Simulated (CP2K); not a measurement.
# BLYP-D3(BJ)/DZVP-MOLOPT-SR-GTH (core potential) run of C5H6 (cyclopentadiene)

What is the energy change on altering one bond length of C5H6 (cyclopentadiene) at BLYP-D3(BJ)/DZVP-MOLOPT-SR-GTH (core potential)? 

Program for the calculation: CP2K 2026.2.

1 further run of the same task is left out (set aside as unsound or not needed).

**What was measured.**

NIST CCCBDB quotes, for the gas: dipole moment 0.42 D.

How close the calculation comes is told below.

## (1) The system as given

The species is C5H6 (11 atoms), meant as a singlet with charge 0. SMILES: `C1=CCC=C1`. The shape is that of a PBE0-D4/def2-TZVP optimisation.

Bond lengths: C1–C2 1.342 Å, C2–C3 1.493 Å, C3–C4 1.493 Å, C1–C5 1.460 Å, C4–C5 1.342 Å, C1–H6 1.082 Å, C2–H7 1.081 Å, C3–H8 1.098 Å, C3–H9 1.098 Å, C4–H10 1.081 Å, C5–H11 1.082 Å. Some angles: C1–C2–C3 109.1°, C2–C1–C5 109.2°, C2–C3–C4 103.4°, C3–C4–C5 109.1°, C1–C5–C4 109.2°, C1–C2–H7 126.8°, C3–C2–H7 124.1°, C2–C1–H6 126.1°, C5–C1–H6 124.7°, C2–C3–H8 112.0°.

## (2) The energy at BLYP-D3(BJ)/DZVP-MOLOPT-SR-GTH (core potential)

molecule.xyz reads:

```xyz
11

C     -1.190900     0.435600    -0.253200
C     -0.728000     0.015400     0.934400
C      0.696000    -0.404800     0.781800
C      0.975900    -0.162000    -0.664000
C     -0.129400     0.325400    -1.248800
H     -2.189500     0.800700    -0.455900
H     -1.275300    -0.023600     1.866100
H      0.845500    -1.456900     1.058000
H      1.366100     0.173100     1.432000
H      1.927600    -0.357200    -1.138600
H     -0.232600     0.597500    -2.291400
```

job.inp reads:

```
&GLOBAL
 PROJECT job
 RUN_TYPE ENERGY
 PRINT_LEVEL MEDIUM
&END GLOBAL

&FORCE_EVAL
 METHOD QUICKSTEP
 &DFT
  BASIS_SET_FILE_NAME BASIS_MOLOPT
  POTENTIAL_FILE_NAME GTH_POTENTIALS
  CHARGE 0
  MULTIPLICITY 1
  &QS
   METHOD GPW
   EPS_DEFAULT 1.0E-10
  &END QS
  &MGRID
   CUTOFF 400
   REL_CUTOFF 50
   NGRIDS 4
  &END MGRID
  &POISSON
   PERIODIC NONE
   POISSON_SOLVER MULTIPOLE
  &END POISSON
  &SCF
   SCF_GUESS ATOMIC
   EPS_SCF 1.0E-06
   MAX_SCF 80
   ADDED_MOS 3
   &DIAGONALIZATION
    ALGORITHM STANDARD
   &END DIAGONALIZATION
   &MIXING
    METHOD DIRECT_P_MIXING
    ALPHA 0.4
   &END MIXING
  &END SCF
  &XC
   &XC_FUNCTIONAL BLYP
   &END XC_FUNCTIONAL
   &VDW_POTENTIAL
    POTENTIAL_TYPE PAIR_POTENTIAL
    &PAIR_POTENTIAL
     TYPE DFTD3(BJ)
     PARAMETER_FILE_NAME dftd3.dat
     REFERENCE_FUNCTIONAL BLYP
     R_CUTOFF 15
    &END PAIR_POTENTIAL
   &END VDW_POTENTIAL
  &END XC
  &PRINT
   &MOMENTS
    PERIODIC F
    REFERENCE COM
    MAX_MOMENT 1
   &END MOMENTS
   &MO ON
    ENERGIES T
    OCCUPATION_NUMBERS T
    NDIGITS 6
    &EACH
     QS_SCF 0
    &END EACH
    ADD_LAST NUMERIC
   &END MO
   &HIRSHFELD OFF
   &END HIRSHFELD
  &END PRINT
 &END DFT
 &SUBSYS
  &CELL
   ABC [angstrom] 11.1 9.3 11.2
   PERIODIC NONE
  &END CELL
  &TOPOLOGY
   COORD_FILE_NAME molecule.xyz
   COORD_FILE_FORMAT XYZ
   &CENTER_COORDINATES
   &END CENTER_COORDINATES
  &END TOPOLOGY
  &KIND C
   BASIS_SET DZVP-MOLOPT-SR-GTH-q4
   POTENTIAL GTH-BLYP-q4
  &END KIND
  &KIND H
   BASIS_SET DZVP-MOLOPT-SR-GTH-q1
   POTENTIAL GTH-BLYP-q1
  &END KIND
 &END SUBSYS
&END FORCE_EVAL
```

Started as:

```bash
$ OMP_NUM_THREADS=1 cp2k.psmp -i job.inp > job.out 2>&1
```

The log of the run:

```text
CP2K| version string:                                       CP2K version 2026.2
[...]
 GLOBAL| Method name                                                        CP2K
[...]
 GLOBAL| Run type                                                         ENERGY
[...]
 DFT| Spin restricted Kohn-Sham (RKS) calculation                            RKS
 DFT| Multiplicity                                                             1
[...]
 DFT| Charge                                                                   0
[...]
 FUNCTIONAL| BECKE88:
 FUNCTIONAL| LYP:
[...]
 QS| Method:                                                                 GPW
[...]
 QS| Density cutoff [a.u.]:                                                200.0
[...]
 QS| Relative density cutoff [a.u.]:                                        25.0
[...]
                             - Atoms:                                         11
[...]
                             - Spherical basis functions:                     95
[...]
 Number of electrons:                                                         26
[...]
     1 P_Mix/Diag. 0.40E+00    1.2     0.89154769       -30.7610522961 -3.08E+01
[...]
    17 DIIS/Diag.  0.10E-05    1.3     0.00000073       -31.8563994410 -3.41E-13
  *** SCF run converged in    17 steps ***
[...]
  Overlap energy of the core charge distribution:               0.00000352327888
  Self energy of the core charge distribution:                -75.21778904190310
  Core Hamiltonian energy:                                     24.10587115867527
  Hartree energy:                                              30.02041861449164
  Exchange-correlation energy:                                -10.74657173851391
  Dispersion energy:                                           -0.01833195701754
  Total energy:                                               -31.85639944098876
[...]
                     Mulliken Population Analysis
 #  Atom  Element  Kind  Atomic population                           Net charge
       1     C        1          4.050415                             -0.050415
       2     C        1          4.008899                             -0.008899
       3     C        1          4.199445                             -0.199445
       4     C        1          4.008824                             -0.008824
       5     C        1          4.050388                             -0.050388
       6     H        2          0.961048                              0.038952
       7     H        2          0.960836                              0.039164
       8     H        2          0.918989                              0.081011
       9     H        2          0.919331                              0.080669
      10     H        2          0.960799                              0.039201
      11     H        2          0.961024                              0.038976
 # Total charge                             26.000000                 -0.000000
[...]
 ENERGY| Total FORCE_EVAL ( QS ) energy [hartree]            -31.856399440988760
[...]
```

Run time: 23 s. Hardware: 1 thread of Arm Neoverse V1, shared host; peak memory 0.91 GiB.

## (3) The distorted shape, same level

calc.inp reads:

```
&GLOBAL
   PROJECT_NAME calc
   RUN_TYPE ENERGY
   PRINT_LEVEL MEDIUM
&END GLOBAL

&FORCE_EVAL
   METHOD QS
   &DFT
      BASIS_SET_FILE_NAME BASIS_MOLOPT
      POTENTIAL_FILE_NAME GTH_POTENTIALS
      &QS
         METHOD GPW
         EPS_DEFAULT 1.0E-10
      &END QS
      &MGRID
         CUTOFF 400
         REL_CUTOFF 50
         NGRIDS 4
      &END MGRID
      &POISSON
         PERIODIC NONE
         POISSON_SOLVER MULTIPOLE
      &END POISSON
      &SCF
         SCF_GUESS ATOMIC
         EPS_SCF 1.0E-06
         MAX_SCF 100
         ADDED_MOS 10
         &DIAGONALIZATION
            ALGORITHM STANDARD
         &END DIAGONALIZATION
         &MIXING
            METHOD DIRECT_P_MIXING
            ALPHA 0.4
         &END MIXING
      &END SCF
      &XC
         &XC_FUNCTIONAL BLYP
         &END XC_FUNCTIONAL
         &VDW_POTENTIAL
            POTENTIAL_TYPE PAIR_POTENTIAL
            &PAIR_POTENTIAL
               TYPE DFTD3(BJ)
               PARAMETER_FILE_NAME dftd3.dat
               REFERENCE_FUNCTIONAL BLYP
               R_CUTOFF 15
            &END PAIR_POTENTIAL
         &END VDW_POTENTIAL
      &END XC
      &PRINT
         &MOMENTS
            PERIODIC F
            REFERENCE COM
            MAX_MOMENT 1
         &END MOMENTS
         &MO ON
            ENERGIES T
            OCCUPATION_NUMBERS T
            NDIGITS 6
            &EACH
               QS_SCF 0
            &END EACH
            ADD_LAST NUMERIC
         &END MO
         &HIRSHFELD OFF
         &END HIRSHFELD
      &END PRINT
   &END DFT
   &SUBSYS
      &CELL
         ABC 11.1 9.3 11.3
         PERIODIC NONE
      &END CELL
      &COORD
         C     -1.175422     0.394790    -0.096830
         C     -0.712522    -0.025410     1.090770
         C      0.711478    -0.445610     0.938170
         C      0.991378    -0.202810    -0.507630
         C     -0.113922     0.284590    -1.092430
         H     -2.174022     0.759890    -0.299530
         H     -1.259822    -0.064410     2.022470
         H      0.860978    -1.497710     1.214370
         H      1.381578     0.132290     1.588370
         H      1.943078    -0.398010    -0.982230
         H     -0.232600     0.597500    -2.291400
      &END COORD
      &TOPOLOGY
         &CENTER_COORDINATES
         &END CENTER_COORDINATES
      &END TOPOLOGY
      &KIND C
         BASIS_SET DZVP-MOLOPT-SR-GTH-q4
         POTENTIAL GTH-BLYP-q4
      &END KIND
      &KIND H
         BASIS_SET DZVP-MOLOPT-SR-GTH-q1
         POTENTIAL GTH-BLYP-q1
      &END KIND
   &END SUBSYS
&END FORCE_EVAL
```

Started as:

```bash
$ OMP_NUM_THREADS=1 cp2k.psmp calc.inp > calc.out
```

The log of the run, shortened:

```text
CP2K| version string:                                       CP2K version 2026.2
[...]
 GLOBAL| Method name                                                        CP2K
[...]
 GLOBAL| Run type                                                         ENERGY
[...]
 DFT| Spin restricted Kohn-Sham (RKS) calculation                            RKS
 DFT| Multiplicity                                                             1
[...]
 DFT| Charge                                                                   0
[...]
 FUNCTIONAL| BECKE88:
 FUNCTIONAL| LYP:
[...]
 QS| Method:                                                                 GPW
[...]
 QS| Density cutoff [a.u.]:                                                200.0
[...]
 QS| Relative density cutoff [a.u.]:                                        25.0
[...]
                             - Atoms:                                         11
[...]
                             - Spherical basis functions:                     95
[...]
 Number of electrons:                                                         26
[...]
     1 P_Mix/Diag. 0.40E+00    1.2     0.89023151       -30.7308847855 -3.07E+01
[...]
    16 DIIS/Diag.  0.47E-06    1.3     0.00000087       -31.8434165172 -6.39E-12
  *** SCF run converged in    16 steps ***
[...]
  Overlap energy of the core charge distribution:               0.00000315287024
  Self energy of the core charge distribution:                -75.21778904190310
  Core Hamiltonian energy:                                     23.97283589597563
  Hartree energy:                                              30.12032316099949
  Exchange-correlation energy:                                -10.70051365263492
  Dispersion energy:                                           -0.01827603248450
  Total energy:                                               -31.84341651717717
[...]
                     Mulliken Population Analysis
 #  Atom  Element  Kind  Atomic population                           Net charge
       1     C        1          4.053024                             -0.053024
       2     C        1          4.008146                             -0.008146
       3     C        1          4.198715                             -0.198715
[...]
 ENERGY| Total FORCE_EVAL ( QS ) energy [hartree]            -31.843416517177168
[...]
```

Run time: 22 s. Hardware: 1 thread of Arm Neoverse V1, shared host; peak memory 0.91 GiB.

## (4) Results

Level: BLYP-D3(BJ)/DZVP-MOLOPT-SR-GTH (core potential).

| quantity | value |
| --- | --- |
| first shape: total energy | -31.85640 Eh |
| first shape: dipole moment | 0.46 D |
| first shape: HOMO energy | -4.94 eV |
| first shape: LUMO energy | -1.01 eV |
| first shape: HOMO–LUMO gap | 3.93 eV |
| first shape: dispersion energy | -48.13 kJ/mol |
| distorted shape: total energy | -31.84342 Eh |
| distorted shape: dipole moment | 0.45 D |
| distorted shape: HOMO energy | -4.94 eV |
| distorted shape: LUMO energy | -1.00 eV |
| distorted shape: HOMO–LUMO gap | 3.93 eV |
| distorted shape: dispersion energy | -47.98 kJ/mol |
| energy change with the C5–H11 bond stretched from 1.082 to 1.245 Å | 0.353 eV |

In words: With the C5–H11 bond stretched from 1.082 to 1.245 Å the energy rises by 0.35 eV (34.1 kJ/mol). The first shape isn't relaxed at this level, so the change isn't measured from a minimum. The measured dipole moment is 0.42 D (NIST CCCBDB); the computed value is 0.04 D (9 %) too high.
